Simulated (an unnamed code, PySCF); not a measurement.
Species: lithium fluoride, LiF, charge 0, multiplicity 1. SMILES: [Li][F]
Coordinates optimised at B3LYP-D3(BJ)/def2-TZVP (unnamed code):
```xyz
2

Li     0.0000     0.0000    -1.1712
F      0.0000     0.0000     0.3904
```
Charge 0, spin multiplicity 1.

MP2/6-31G* beside other levels, property by property. Set-up: non-relativistic; valence correlation only; open shells spin-unrestricted; six Cartesian d functions in 6-31G* and its kin unless marked 5d; no spin-orbit coupling; atomisation electronic, to ground-state atoms. CBS marks a two-point X^-3 extrapolation of the correlation energy; Hartree-Fock from the larger set. First-principles rows: single points at B3LYP-D3(BJ) geometries (unnamed code), with unscaled harmonic terms from B3LYP/6-31G* at its own minima, enthalpies of formation by atomisation with measured atoms.

Measured values: G2/97 table in ASE (Curtiss et al.); they hold spin-orbit and core effects, anharmonicity. Coupled cluster (unnamed code) is a level with limits of its own, used here on species with T1 under 0.025 (0.045 for open shells) and stable references: CCSD(T)/CBS(def2-TZVPPD,def2-QZVPPD).

```tsv
property	MP2/6-31G* (unnamed code)	HF/3-21G (unnamed code)	B3LYP/6-31G* (unnamed code)	M06-2X/6-31G* (5d) (PySCF)	to compare with
atomisation energy (kcal/mol)	130.3	79.7	132.5	131.2	137.4 coupled cluster
enthalpy of formation at 298 K (kcal/mol)	-72.8	-22.2	-74.9	-73.6	-80.1 measured
F-Li bond dissociation enthalpy at 298 K, to Li atom + F atom (kcal/mol)	129.7	79.1	131.9	130.6	136.8 coupled cluster
```

As the rows show:
- atomisation energy: MP2/6-31G* lies 7.1 kcal/mol below coupled cluster.
- enthalpy of formation at 298 K: MP2/6-31G* lies 7.3 kcal/mol above the measured value.
- F-Li bond dissociation enthalpy at 298 K, to Li atom + F atom: MP2/6-31G* lies 7.1 kcal/mol below coupled cluster.

The properties are those with a value to compare with, at most eight drawn at random. No case is left out for the size of its miss. Left out are saddle points of the reference geometry, anions that the best level run finds unbound, excited spin states, species near biochemistry, cases with under five habitual levels, runs that failed or whose electronic state is in doubt, and table entries that another table contradicts.
